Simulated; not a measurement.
# H₃S+ (triplet): inputs that go wrong at distance S1–H3 = 2.113 Å

4 inputs are run for H₃S+ (triplet) as typed; the log has to tell whether the result can be used and what must change.

Computed with an electronic-structure code, Gaussian basis. Level: the settings change from run to run.

14 further runs of the same task are left out: 7 that didn't finish, 7 set aside as unsound or not needed.

## Step 1: What is computed

The geometry derives from a PBE0/def2-TZVP stationary point (not a proven minimum). One bond is set to the value named and the two fragments are kept rigid.

4 atoms, charge 1, spin multiplicity 3.

Atoms are counted from 1 here; the program's logs count them from 0.

Bond lengths: S1–H2 1.357 Å, S1–H4 1.520 Å. Angles: H2–S1–H4 89.9°.

## Step 2: Attempt 1

File in.yaml:

```yaml
crystal:
  periodic: [false, false, false]
  atoms:
    - {symbol: S, position_ang: [0.000000, -0.039125, -0.017030]}
    - {symbol: H, position_ang: [0.000000, 1.318355, -0.017030]}
    - {symbol: H, position_ang: [0.000000, -0.036469, 2.095968]}
    - {symbol: H, position_ang: [0.000000, -0.037214, -1.537157]}
basis:
  gaussian: {orbitals: 6-31G}
total_charge: 1
magnetization: {spin_polarized: false, initial_magnetization: 2}
correlation: {method: ccsd_t, frozen_orbitals: {S: 0}}
scf: {lower_state_search: full}
output: {forces: true}
```

Run with:

```
$ dft run in.yaml --threads 1 --pin off --events-out ev --progress --plain --max-ram 2393MiB
```

What it wrote:

```text
Functional definition: HF
  name "HF"
  cite "Fock, Z. Phys. 61, 126 (1930) doi:10.1007/BF01340294"
  parent pbe
  exchange = exact_x
  correlation = 0
Error: "frozen_orbitals" has no count for H
```

Wall time 0.03 s (1 thread of Arm Neoverse V1, shared host).

Diagnosis: The run was refused. The frozen-orbital counts are incomplete or too large. To mend it, leave frozen_orbitals out, or give each element a count that its core has.

## Step 3: Attempt 2

File in.yaml:

```yaml
crystal:
  periodic: [false, false, false]
  atoms:
    - {symbol: S, position_ang: [0.000000, -0.039125, -0.017030]}
    - {symbol: H, position_ang: [0.000000, 1.318355, -0.017030]}
    - {symbol: H, position_ang: [0.000000, -0.036469, 2.095968]}
    - {symbol: H, position_ang: [0.000000, -0.037214, -1.537157]}
basis:
  gaussian: {orbitals: STO-3G}
total_charge: 1
magnetization: {spin_polarized: false, initial_magnetization: 2}
correlation: {active_space: {ras: {orbitals: [8, 2, 2], electrons: 15, max_holes: 2, max_particles: 2}, fixed_orbitals: true}}
```

The command is unchanged.

What it wrote:

```text
Functional definition: HF
  name "HF"
  cite "Fock, Z. Phys. 61, 126 (1930) doi:10.1007/BF01340294"
  parent pbe
  exchange = exact_x
  correlation = 0
130 factors; integrals over basis functions are off by at most 2.1e-5 eV
mean field evaluation 1: about -10734.2473 eV, gradient 6.6e0 eV
mean field evaluation 2: about -10734.2731 eV, gradient 6.7e0 eV
mean field evaluation 4: about -10734.9335 eV, gradient 1.8e-1 eV
mean field evaluation 8: about -10734.9327 eV, gradient 5.1e-6 eV
mean field -10734.93265911 eV, -394.5014988234 hartree, gradient 4.7e-7 eV, S^2 2.000000; 0 other end points of the search recorded, 0 dependent functions left out
reference -10734.93265911 eV, -394.5014988234 hartree; 10, 8 occupied and 2, 4 virtual orbitals, 130 factors
Error: 15 electrons in 12 orbitals form no window around the highest filled level of the reference
```

It took 0.06 s on 1 thread of Arm Neoverse V1, shared host.

What is wrong: The run stopped with an error. The electron count of the restricted space is wrong. To mend it, count the correlated electrons again.

## Step 4: Attempt 3

File in.yaml:

```yaml
crystal:
  periodic: [false, false, false]
  atoms:
    - {symbol: S, position_ang: [0.000000, -0.039125, -0.017030]}
    - {symbol: H, position_ang: [0.000000, 1.318355, -0.017030]}
    - {symbol: H, position_ang: [0.000000, -0.036469, 2.095968]}
    - {symbol: H, position_ang: [0.000000, -0.037214, -1.537157]}
basis:
  gaussian: {orbitals: 6-31G}
total_charge: 1
magnetization: {spin_polarized: false, initial_magnetization: 2}
correlation: {method: mrci, electrons: valence}
accuracy: high
```

Launched as before.

What it wrote:

```text
Error: YAML parse error: error: line 12 column 23: unknown variant `mrci`, expected one of mp2, rpa, ccsd, ccsd_t, bccd, bccd_t, ccsdt, ccsdt_q, ccsdt_q_b, ccsdtq, fci, sc_nevpt2, fic_nevpt4_sd, fic_mrcisd_q, fic_mrcisd_q_relaxed
  --> <input>:12:23
   |
10 | total_charge: 1
11 | magnetization: {spin_polarized: false, initial_magnetization: 2}
12 | correlation: {method: mrci, electrons: valence}
   |                       ^ unknown variant `mrci`, expected one of mp2, rpa, ccsd, ccsd_t, bccd, bccd_t, ccsdt, ccsdt_q, ccsdt_q_b, ccsdtq, fci, sc_nevpt2, fic_nevpt4_sd, fic_mrcisd_q, fic_mrcisd_q_relaxed
13 | accuracy: high
   |
```

It took 0.03 s on 1 thread of Arm Neoverse V1, shared host.

What is wrong: The run was refused. The method's name isn't one that the program knows. Cure: name one from the list in the message.

## Step 5: Attempt 4

File in.yaml:

```yaml
crystal:
  periodic: [false, false, false]
  atoms:
    - {symbol: S, position_ang: [0.000000, -0.039125, -0.017030]}
    - {symbol: H, position_ang: [0.000000, 1.318355, -0.017030]}
    - {symbol: H, position_ang: [0.000000, -0.036469, 2.095968]}
    - {symbol: H, position_ang: [0.000000, -0.037214, -1.537157]}
basis:
  gaussian: {orbitals: 6-31G}
total_charge: 1
magnetization: {spin_polarized: false, initial_magnetization: 2}
correlation: {method: ccsdt_q_b, electrons: all}
scf: {lower_state_search: full}
output: {forces: true}
```

The command is unchanged.

What it wrote:

```text
Functional definition: HF
  name "HF"
  cite "Fock, Z. Phys. 61, 126 (1930) doi:10.1007/BF01340294"
  parent pbe
  exchange = exact_x
  correlation = 0
385 factors; integrals over basis functions are off by at most 7.1e-8 eV
mean field evaluation 1: about -10849.5721 eV, gradient 9.7e0 eV
mean field evaluation 2: about -10849.5762 eV, gradient 9.7e0 eV
mean field evaluation 4: about -10850.4865 eV, gradient 9.8e-1 eV
mean field evaluation 8: about -10850.4950 eV, gradient 6.3e-5 eV
mean field evaluation 16: about -10850.4910 eV, gradient 5.2e-2 eV
mean field evaluation 32: about -10840.4147 eV, gradient 3.8e1 eV
mean field evaluation 64: about -10850.4950 eV, gradient 1.8e-6 eV
mean field -10850.49496693 eV, -398.7483353049 hartree, gradient 1.9e-6 eV, S^2 2.000000; 5 other end points of the search recorded, 0 dependent functions left out
mean field evaluation 96: about -10850.5453 eV, gradient 9.0e-3 eV
determinant -10850.49496693 eV, -398.7483353049 hartree, with singles and doubles -10852.49883636 eV, -398.8219761481 hartree
determinant -10847.50429866 eV, -398.6384302734 hartree, with singles and doubles -10849.38005517 eV, -398.7073630537 hartree
reference -10850.49496693 eV, -398.7483353049 hartree; 10, 8 occupied and 9, 11 virtual orbitals, 385 factors
Error: the run needs more than the 2.33 GiB of memory given, because the steps of its equations don't fit beside its arrays
refused for memory
```

It took 47 s on 1 thread of Arm Neoverse V1, shared host; peak memory 0.77 GiB.

**Diagnosis.** The program refused it for memory. The method needs more than --max-ram allows. Cure: a smaller space or basis, or more memory.

## Step 6: Summary

| attempt | level | ended | cause | time |
| --- | --- | --- | --- | --- |
| 1 | CCSD(T) on ROHF/6-31G | refused | the frozen-orbital counts are incomplete or too large | 0.03 s |
| 2 | CISD/STO-3G | stopped by an error | the electron count of the restricted space is wrong | 0.06 s |
| 3 | 'mrci'/6-31G | refused | the method's name isn't one that the program knows | 0.03 s |
| 4 | CCSDT(Q)/B on ROHF/6-31G | out of memory | the method needs more than --max-ram allows | 47 s |

2 refused, 1 stopped by an error, 1 out of memory.
